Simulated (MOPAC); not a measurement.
Input for MOPAC: AM1 on C2H4O2 (SMILES COC=O), a point of a torsion scan.

```
AM1 1SCF PRECISE CHARGE=0 THREADS=1
C2H4O2

C     -0.99157785 1    -0.17356026 1     0.10331425 1
O      0.29321544 1    -0.77183286 1     0.16509038 1
C      1.32673161 1     0.08110303 1    -0.03879962 1
O      1.99438274 1     0.55075718 1     0.82175263 1
H     -1.13801394 1     0.34430649 1    -0.85145624 1
H     -1.70594755 1    -0.98859496 1     0.19338896 1
H     -1.12695047 1     0.53354628 1     0.92627040 1
H      1.47240572 1     0.32106239 1    -1.11552820 1
```

The log:

```
*******************************************************************************
 **                                                                           **
 **                              MOPAC v23.2.5                                **
 **                                                                           **
 *******************************************************************************
 ** MOPAC's Digital Object Identifier: https://doi.org/10.5281/zenodo.6511958 **
 **                                                                           **
 ** Please cite the open-source release paper for use of this MOPAC version:  **
 ** J. E. Moussa and J. J. P. Stewart (2026)                                  **
 ** MOPAC: An open-source semiempirical molecular orbital program             **
 ** J. Open Source Softw., 11(119), 8025, https://doi.org/10.21105/joss.08025 **
 *******************************************************************************

                              AM1 CALCULATION RESULTS

 *******************************************************************************
 *  AM1        - The AM1 Hamiltonian to be used
 *
 *
 *
 *                 CHARGE ON SYSTEM = 0
 *
 *
 *
 *  PRECISE    - TIGHTER CRITERIA TO BE USED
 *  1SCF       - DO 1 SCF AND THEN STOP
 *  THREADS=1  - MULTI-THREADING NOT USED
 *  T=         - A TIME OF 172800.0 SECONDS REQUESTED
 *  DUMP=N     - RESTART FILE WRITTEN EVERY 7200.0 SECONDS REQUESTED
 *******************************************************************************
AM1 1SCF PRECISE CHARGE=0 THREADS=1
 C2H4O2

   ATOM   CHEMICAL          X               Y               Z
  NUMBER   SYMBOL      (ANGSTROMS)     (ANGSTROMS)     (ANGSTROMS)

     1       C         -0.99157785  *  -0.17356026  *   0.10331425  *
     2       O          0.29321544  *  -0.77183286  *   0.16509038  *
     3       C          1.32673161  *   0.08110303  *  -0.03879962  *
     4       O          1.99438274  *   0.55075718  *   0.82175263  *
     5       H         -1.13801394  *   0.34430649  *  -0.85145624  *
     6       H         -1.70594755  *  -0.98859496  *   0.19338896  *
     7       H         -1.12695047  *   0.53354628  *   0.92627040  *
     8       H          1.47240572  *   0.32106239  *  -1.11552820  *



          CARTESIAN COORDINATES

    NO.       ATOM           X           Y           Z

     1         C         -0.9916     -0.1736      0.1033
     2         O          0.2932     -0.7718      0.1651
     3         C          1.3267      0.0811     -0.0388
     4         O          1.9944      0.5508      0.8218
     5         H         -1.1380      0.3443     -0.8515
     6         H         -1.7059     -0.9886      0.1934
     7         H         -1.1270      0.5335      0.9263
     8         H          1.4724      0.3211     -1.1155

  H: (AM1): M.J.S. DEWAR ET AL, J. AM. CHEM. SOC. 107 3902-3909 (1985)
  C: (AM1): M.J.S. DEWAR ET AL, J. AM. CHEM. SOC. 107 3902-3909 (1985)
  O: (AM1): M.J.S. DEWAR ET AL, J. AM. CHEM. SOC. 107 3902-3909 (1985)

           Empirical Formula: C2 H4 O2  =     8 atoms



      MOLECULAR POINT GROUP   :   C1


      RHF CALCULATION, NO. OF DOUBLY OCCUPIED LEVELS = 12


 -------------------------------------------------------------------------------
 AM1 1SCF PRECISE CHARGE=0 THREADS=1
 C2H4O2



     1SCF WAS SPECIFIED, SO BFGS WAS NOT USED
     SCF FIELD WAS ACHIEVED


                              AM1 CALCULATION
                                                       MOPAC v23.2.5 Linux




          FINAL HEAT OF FORMATION =        -74.90096 KCAL/MOL =    -313.38563 KJ/MOL


          COSMO AREA              =         92.68 SQUARE ANGSTROMS
          COSMO VOLUME            =         74.81 CUBIC ANGSTROMS

          IONIZATION POTENTIAL    =         11.153215 EV
          HOMO LUMO ENERGIES (EV) =        -11.153  0.705
          NO. OF FILLED LEVELS    =         12
          MOLECULAR WEIGHT        =         60.0524         POINT GROUP:  C1

          MOLECULAR DIMENSIONS (Angstroms)

            Atom       Atom       Distance
            H     6    O     4     4.05671
            H     8    H     7     2.65963
            H     5    O     2     1.80085


          SCF CALCULATIONS        =          1





   ATOM   CHEMICAL          X               Y               Z
  NUMBER   SYMBOL      (ANGSTROMS)     (ANGSTROMS)     (ANGSTROMS)

     1       C         -0.99157785  *  -0.17356026  *   0.10331425  *
     2       O          0.29321544  *  -0.77183286  *   0.16509038  *
     3       C          1.32673161  *   0.08110303  *  -0.03879962  *
     4       O          1.99438274  *   0.55075718  *   0.82175263  *
     5       H         -1.13801394  *   0.34430649  *  -0.85145624  *
     6       H         -1.70594755  *  -0.98859496  *   0.19338896  *
     7       H         -1.12695047  *   0.53354628  *   0.92627040  *
     8       H          1.47240572  *   0.32106239  *  -1.11552820  *

                             CARTESIAN COORDINATES

   1    C       -0.991577850    -0.173560260     0.103314250
   2    O        0.293215440    -0.771832860     0.165090380
   3    C        1.326731610     0.081103030    -0.038799620
   4    O        1.994382740     0.550757180     0.821752630
   5    H       -1.138013940     0.344306490    -0.851456240
   6    H       -1.705947550    -0.988594960     0.193388960
   7    H       -1.126950470     0.533546280     0.926270400
   8    H        1.472405720     0.321062390    -1.115528200


           Empirical Formula: C2 H4 O2  =     8 atoms



      MOLECULAR POINT GROUP   :   C1


                  EIGENVALUES
 -41.15114 -38.35137 -28.77934 -24.05210 -19.10592 -17.91462 -17.25596 -15.21672
 -14.29851 -13.68125 -11.84866 -11.15321   0.70518   2.38469   3.50216   3.73295
   3.87794   4.23694   5.75294   6.31927


              NET ATOMIC CHARGES AND DIPOLE CONTRIBUTIONS

  ATOM NO.   TYPE          CHARGE      No. of ELECS.   s-Pop       p-Pop
    1          C          -0.039013        4.0390     1.22584     2.81317
    2          O          -0.318421        6.3184     1.86254     4.45589
    3          C           0.287888        3.7121     1.24741     2.46470
    4          O          -0.267267        6.2673     1.90058     4.36668
    5          H           0.059904        0.9401     0.94010
    6          H           0.107144        0.8929     0.89286
    7          H           0.072254        0.9277     0.92775
    8          H           0.097511        0.9025     0.90249
 DIPOLE           X         Y         Z       TOTAL
 POINT-CHG.    -1.895     0.544    -1.727     2.621
 HYBRID        -0.157     0.118    -0.229     0.301
 SUM           -2.052     0.662    -1.955     2.911


          ATOMIC ORBITAL ELECTRON POPULATIONS

     Atom    s        px        py        pz
    1  C   1.22584   0.81497   0.99535   1.00285
    2  O   1.86254   1.15420   1.37194   1.92975
    3  C   1.24741   0.79751   0.73738   0.92981
    4  O   1.90058   1.44765   1.38507   1.53396
    5  H   0.94010
    6  H   0.89286
    7  H   0.92775
    8  H   0.90249

 **********************
 *                    *
 * JOB ENDED NORMALLY *
 *                    *
 **********************




 == MOPAC DONE ==
```

The run finished.

Cost: very roughly 0.020 core-seconds.
